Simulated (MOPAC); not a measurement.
Input file for MOPAC: PM3 on H2O2 (SMILES OO), a point of a bond scan (R = 2.538 Å).

```
PM3 1SCF PRECISE CHARGE=0 THREADS=1
H2O2

O     -0.61557604 1    -0.05788777 1     0.38316321 1
O      1.53902741 1    -0.05159349 1    -0.95868870 1
H     -1.19250173 1     0.44901154 1    -0.20607379 1
H      2.11550407 1     0.45111651 1    -0.36543687 1
```

It printed:

```
*******************************************************************************
 **                                                                           **
 **                              MOPAC v23.2.5                                **
 **                                                                           **
 *******************************************************************************
 ** MOPAC's Digital Object Identifier: https://doi.org/10.5281/zenodo.6511958 **
 **                                                                           **
 ** Please cite the open-source release paper for use of this MOPAC version:  **
 ** J. E. Moussa and J. J. P. Stewart (2026)                                  **
 ** MOPAC: An open-source semiempirical molecular orbital program             **
 ** J. Open Source Softw., 11(119), 8025, https://doi.org/10.21105/joss.08025 **
 *******************************************************************************

                              PM3 CALCULATION RESULTS

 *******************************************************************************
 *  PM3        - The PM3 Hamiltonian to be used
 *
 *
 *
 *                 CHARGE ON SYSTEM = 0
 *
 *
 *
 *  PRECISE    - TIGHTER CRITERIA TO BE USED
 *  1SCF       - DO 1 SCF AND THEN STOP
 *  THREADS=1  - MULTI-THREADING NOT USED
 *  T=         - A TIME OF 172800.0 SECONDS REQUESTED
 *  DUMP=N     - RESTART FILE WRITTEN EVERY 7200.0 SECONDS REQUESTED
 *******************************************************************************
PM3 1SCF PRECISE CHARGE=0 THREADS=1
 H2O2

   ATOM   CHEMICAL          X               Y               Z
  NUMBER   SYMBOL      (ANGSTROMS)     (ANGSTROMS)     (ANGSTROMS)

     1       O         -0.61557604  *  -0.05788777  *   0.38316321  *
     2       O          1.53902741  *  -0.05159349  *  -0.95868870  *
     3       H         -1.19250173  *   0.44901154  *  -0.20607379  *
     4       H          2.11550407  *   0.45111651  *  -0.36543687  *



          CARTESIAN COORDINATES

    NO.       ATOM           X           Y           Z

     1         O         -0.6156     -0.0579      0.3832
     2         O          1.5390     -0.0516     -0.9587
     3         H         -1.1925      0.4490     -0.2061
     4         H          2.1155      0.4511     -0.3654

  H: (PM3): J. J. P. STEWART, J. COMP. CHEM. 10, 209 (1989).
  O: (PM3): J. J. P. STEWART, J. COMP. CHEM. 10, 209 (1989).

           Empirical Formula: H2 O2  =     4 atoms



      MOLECULAR POINT GROUP   :   C2


      RHF CALCULATION, NO. OF DOUBLY OCCUPIED LEVELS = 7


 -------------------------------------------------------------------------------
 PM3 1SCF PRECISE CHARGE=0 THREADS=1
 H2O2



     1SCF WAS SPECIFIED, SO BFGS WAS NOT USED
     SCF FIELD WAS ACHIEVED


                              PM3 CALCULATION
                                                       MOPAC v23.2.5 Linux




          FINAL HEAT OF FORMATION =         86.76274 KCAL/MOL =     363.01532 KJ/MOL


          COSMO AREA              =         68.51 SQUARE ANGSTROMS
          COSMO VOLUME            =         46.50 CUBIC ANGSTROMS

          IONIZATION POTENTIAL    =         10.627930 EV
          HOMO LUMO ENERGIES (EV) =        -10.628 -4.414
          NO. OF FILLED LEVELS    =          7
          MOLECULAR WEIGHT        =         34.0146         POINT GROUP:  C2

          MOLECULAR DIMENSIONS (Angstroms)

            Atom       Atom       Distance
            H     4    H     3     3.31184
            O     2    O     1     1.23663
            O     2    H     4     0.50481


          SCF CALCULATIONS        =          1





   ATOM   CHEMICAL          X               Y               Z
  NUMBER   SYMBOL      (ANGSTROMS)     (ANGSTROMS)     (ANGSTROMS)

     1       O         -0.61557604  *  -0.05788777  *   0.38316321  *
     2       O          1.53902741  *  -0.05159349  *  -0.95868870  *
     3       H         -1.19250173  *   0.44901154  *  -0.20607379  *
     4       H          2.11550407  *   0.45111651  *  -0.36543687  *

                             CARTESIAN COORDINATES

   1    O       -0.615576040    -0.057887770     0.383163210
   2    O        1.539027410    -0.051593490    -0.958688700
   3    H       -1.192501730     0.449011540    -0.206073790
   4    H        2.115504070     0.451116510    -0.365436870


           Empirical Formula: H2 O2  =     4 atoms



      MOLECULAR POINT GROUP   :   C2


                  EIGENVALUES
 -33.71895 -33.25239 -16.27650 -16.07894 -12.81274 -12.77059 -10.62793  -4.41427
   4.05301   4.32271


              NET ATOMIC CHARGES AND DIPOLE CONTRIBUTIONS

  ATOM NO.   TYPE          CHARGE      No. of ELECS.   s-Pop       p-Pop
    1          O          -0.180252        6.1803     1.88592     4.29434
    2          O          -0.180252        6.1803     1.88592     4.29434
    3          H           0.180252        0.8197     0.81975
    4          H           0.180252        0.8197     0.81975
 DIPOLE           X         Y         Z       TOTAL
 POINT-CHG.    -0.000     0.874     0.003     0.874
 HYBRID        -0.000     0.620     0.002     0.620
 SUM           -0.001     1.494     0.006     1.494


          ATOMIC ORBITAL ELECTRON POPULATIONS

     Atom    s        px        py        pz
    1  O   1.88592   1.20685   1.79707   1.29042
    2  O   1.88592   1.20710   1.80145   1.28578
    3  H   0.81975
    4  H   0.81975

 **********************
 *                    *
 * JOB ENDED NORMALLY *
 *                    *
 **********************




 == MOPAC DONE ==
```

The run finished.

Cost: very roughly 0.020 core-seconds.
